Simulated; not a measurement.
With PBEsol in a plane-wave PAW code, Fe in the bcc (W type) structure (Im-3m) relaxes to a = 2.786 Å.

Electronic character: metallic (no gap). The magnetic state found is ferromagnetic.

Measured, for comparison: a (Å) 2.853 [static lattice; 0 K; as given in Daniel Mejia-Rodriguez, S. B. Trickey, Physical review. B. (2018), arXiv:1807.09216] against 2.786. The calculation is for a static lattice.

The cell was relaxed with PBEsol under the symmetry of its start. Spin order of the final state: ferromagnetic, chosen from 3 collinear starts compared on coarse meshes (ties went to the first, and starts can fall back to one state), not a proven ground state. Textbook magnetic order: ferromagnetic.

Potentials: the later of the program's two PAW sets.
